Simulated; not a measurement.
# SiH4O (triplet): one geometry, many settings at distance Si1–H5 along a hydrogen transfer = 1.674 Å

What do other methods and options give for SiH4O (triplet) at this geometry, and how long do they take?

Method: the settings change from run to run; program: unnamed code, Gaussian basis.

10 further runs of the same task are left out: 10 that didn't finish.

### Step 1. What is computed

The geometry derives from fragments relaxed apart (PBE0/def2-TZVP) and kept rigid, so it is no stationary point. A hydrogen atom is moved between rigid fragments.

6 atoms, charge 0, spin multiplicity 3.

Atoms are counted from 1 here; the program's logs count them from 0.

Bond lengths: Si1–H2 1.485 Å, Si1–H3 1.485 Å, Si1–H4 1.485 Å, Si1–H5 1.674 Å. Angles: H2–Si1–H3 109.5°, H2–Si1–H4 109.5°, H2–Si1–H5 109.5°, H3–Si1–H4 109.5°, H3–Si1–H5 109.5°, H4–Si1–H5 109.5°.

### Step 2. HF/cc-pVDZ

File in.yaml:

```yaml
crystal:
  periodic: [false, false, false]
  atoms:
    - {symbol: Si, position_ang: [-1.047725, 0.000000, 0.000000]}
    - {symbol: H, position_ang: [-1.542596, 1.399708, 0.000000]}
    - {symbol: H, position_ang: [-1.542596, -0.699854, 1.212183]}
    - {symbol: H, position_ang: [-1.542596, -0.699854, -1.212183]}
    - {symbol: H, position_ang: [0.626275, 0.000000, 0.000000]}
    - {symbol: O, position_ang: [2.091275, 0.000000, 0.000000]}
basis:
  gaussian: {orbitals: cc-pVDZ}
magnetization: {spin_polarized: false, initial_magnetization: 2}
hamiltonian: {xc: hf}
accuracy: high
output: {orbitals: {seedname: orbitals}}
```

Launch:

```
> dft run in.yaml --threads 1 --pin off --events-out ev --progress --plain --max-ram 2393MiB
```

Standard output:

```text
Functional definition: HF
  name "HF"
  cite "Fock, Z. Phys. 61, 126 (1930) doi:10.1007/BF01340294"
  parent pbe
  exchange = exact_x
  correlation = 0
1112 factors; integrals over basis functions are off by at most 5.3e-9 eV
mean field evaluation 1: about -9956.3823 eV, gradient 1.6e1 eV
mean field evaluation 2: about -9956.4038 eV, gradient 1.6e1 eV
mean field evaluation 4: about -9958.6309 eV, gradient 3.6e0 eV
mean field evaluation 8: about -9959.0563 eV, gradient 1.7e0 eV
mean field evaluation 16: about -9959.0845 eV, gradient 1.2e-8 eV
mean field evaluation 32: about -9959.0845 eV, gradient 1.6e-2 eV
mean field evaluation 64: about -9959.0845 eV, gradient 8.9e-3 eV
mean field evaluation 96: about -9958.8680 eV, gradient 6.6e-1 eV
mean field evaluation 128: about -9959.0845 eV, gradient 2.9e-4 eV
mean field evaluation 160: about -9957.9638 eV, gradient 1.3e1 eV
mean field evaluation 192: about -9959.0845 eV, gradient 5.0e-8 eV
mean field -9959.08450933 eV, -365.9896052078 hartree, gradient 2.8e-8 eV, S^2 2.000000; 3 other end points of the search recorded, 0 dependent functions left out
reference -9959.08450933 eV, -365.9896052078 hartree; 14, 12 occupied and 38, 40 virtual orbitals, 1112 factors
Total energy: -9959.08450933 eV, -365.9896052078 hartree
```

It took 1.7 s on 1 thread of Arm Neoverse V2, shared host.

### Step 3. MP2 on ROHF/cc-pVDZ

Changes to in.yaml since step 2:

```diff
@@ -12,4 +12,2 @@
 magnetization: {spin_polarized: false, initial_magnetization: 2}
-hamiltonian: {xc: hf}
-accuracy: high
-output: {orbitals: {seedname: orbitals}}
+correlation: {method: mp2, electrons: all}
```

The command is unchanged.

Standard output (excerpt; [...] marks lines left out):

```text
Functional definition: HF
  name "HF"
  cite "Fock, Z. Phys. 61, 126 (1930) doi:10.1007/BF01340294"
  parent pbe
[...]
480 factors; integrals over basis functions are off by at most 1.5e-3 eV
[...]
mean field -9959.08445249 eV, -365.9896031192 hartree, gradient 1.8e-6 eV, S^2 2.000000; 12 other end points of the search recorded, 0 dependent functions left out
[...]
reference -9959.08445249 eV, -365.9896031192 hartree; 14, 12 occupied and 38, 40 virtual orbitals, 480 factors
second order -6.62326080 eV of doubles, -0.14288858 eV of singles
Total energy: -9965.85060188 eV, -366.2382545229 hartree
```

Run time: 2.4 s. Hardware: 1 thread of Arm Neoverse V2, shared host.

### Step 4. BCCD on ROHF/cc-pVDZ

Changes to in.yaml since step 3:

```diff
@@ -12,2 +12,2 @@
 magnetization: {spin_polarized: false, initial_magnetization: 2}
-correlation: {method: mp2, electrons: all}
+correlation: {method: bccd, electrons: outside_noble_gas}
```

Same command.

Standard output (excerpt; [...] marks lines left out):

```text
Functional definition: HF
  name "HF"
  cite "Fock, Z. Phys. 61, 126 (1930) doi:10.1007/BF01340294"
  parent pbe
[...]
480 factors; integrals over basis functions are off by at most 1.5e-3 eV
[...]
mean field -9959.08445249 eV, -365.9896031192 hartree, gradient 1.8e-6 eV, S^2 2.000000; 14 other end points of the search recorded, 0 dependent functions left out
[...]
determinant -9959.08445249 eV, -365.9896031192 hartree, with singles and doubles -9966.94174488 eV, -366.2783532885 hartree
determinant -9958.50034985 eV, -365.9681377430 hartree, with singles and doubles -9966.06572291 eV, -366.2461600748 hartree
determinant -9951.73532715 eV, -365.7195277442 hartree, with singles and doubles -9960.52482762 eV, -366.0425359287 hartree
6 core orbitals not correlated: weight in the atoms' cores, before any rotation towards them, 1.000 or more for the frozen orbitals, at most 0.000 for the correlated occupied ones
reference -9959.08445249 eV, -365.9896031192 hartree; 8, 6 occupied and 38, 40 virtual orbitals, 480 factors
second order -6.37886237 eV of doubles, -0.14142122 eV of singles
cycle   1  -7.85804378 eV  change   -7.5e-4 eV  update   1.1e-2
[...]
cycle   9  -7.85313366 eV  change   -5.3e-6 eV  update   1.2e-5
Total energy: -9966.93758616 eV, -366.2782004584 hartree
```

Run time: 4.8 s. Hardware: 1 thread of Arm Neoverse V2, shared host.

From the report: correlation -7.8531 eV; largest double amplitude 0.04.

### Step 5. CCSDTQ on UHF/STO-3G

Changes to in.yaml since step 4:

```diff
@@ -10,4 +10,4 @@
 basis:
-  gaussian: {orbitals: cc-pVDZ}
-magnetization: {spin_polarized: false, initial_magnetization: 2}
-correlation: {method: bccd, electrons: outside_noble_gas}
+  gaussian: {orbitals: STO-3G}
+magnetization: {spin_polarized: true, initial_magnetization: 2}
+correlation: {method: ccsdtq, electrons: outside_noble_gas}
```

Same command.

Standard output (excerpt; [...] marks lines left out):

```text
Functional definition: HF
  name "HF"
  cite "Fock, Z. Phys. 61, 126 (1930) doi:10.1007/BF01340294"
  parent pbe
[...]
292 factors; integrals over basis functions are off by at most 7.2e-8 eV
[...]
mean field -9841.47624281 eV, -361.6675811312 hartree, gradient 2.0e-6 eV, S^2 2.029558; 11 other end points of the search recorded, 0 dependent functions left out
determinant -9841.47624281 eV, -361.6675811312 hartree, with singles and doubles -9843.60624105 eV, -361.7458571227 hartree
determinant -9841.09395009 eV, -361.6535321326 hartree, with singles and doubles -9843.17018906 eV, -361.7298325077 hartree
determinant -9841.47624281 eV, -361.6675811312 hartree, with singles and doubles -9843.60756542 eV, -361.7459057924 hartree
determinant -9841.09395009 eV, -361.6535321326 hartree, with singles and doubles -9843.17019775 eV, -361.7298328269 hartree
6 core orbitals not correlated: weight in the atoms' cores, before any rotation towards them, 1.000 or more for the frozen orbitals, at most 0.000 for the correlated occupied ones
reference -9841.47624281 eV, -361.6675811312 hartree; 8, 6 occupied and 4, 6 virtual orbitals, 292 factors
second order -1.36393109 eV of doubles, -0.00000000 eV of singles
cycle   1  -1.82195659 eV  change   -4.6e-1 eV  update   6.0e-2
[...]
cycle  20  -2.15182914 eV  change   -4.2e-8 eV  update   3.0e-7
Total energy: -9843.62807195 eV, -361.7466593935 hartree
```

Wall time 38 s (1 thread of Arm Neoverse V2, shared host); peak memory 0.54 GiB.

From the report: ⟨S²⟩ of the determinant 2.030 (pure triplet: 2.00); correlation -2.1518 eV; T1 0.007; largest double amplitude 0.08.

### Step 6. All runs side by side

Where basis and cores are those of an earlier UCCSDT(Q)/cc-pVDZ run (-9967.1121 eV), and the state is the same kind, the miss against it is given.

| level | correlated | functions | energy (eV) | from UCCSDT(Q) (meV) | time |
| --- | --- | --- | --- | --- | --- |
| HF/cc-pVDZ |  | 52 | -9959.0845 | 8027.6 | 1.7 s |
| MP2 on ROHF/cc-pVDZ | all | 52 | -9965.8506 |  | 2.4 s |
| BCCD on ROHF/cc-pVDZ | outside noble gas | 52 | -9966.9376 | 174.6 | 4.8 s |
| CCSDTQ on UHF/STO-3G | outside noble gas | 18 | -9843.6281 |  | 38 s |

### Step 7. What came out

```
quantity                       value
    runs                           4
quickest           HF/cc-pVDZ, 1.7 s
 slowest  CCSDTQ on UHF/STO-3G, 38 s
```

Total energies in different bases, with other cores or another treatment of relativity can't be set against each other. CCSDTQ on UHF/STO-3G took 22 times as long as HF/cc-pVDZ; the jobs differ in more than the method. Hartree-Fock, CASSCF and CASCI lack dynamic correlation by design.
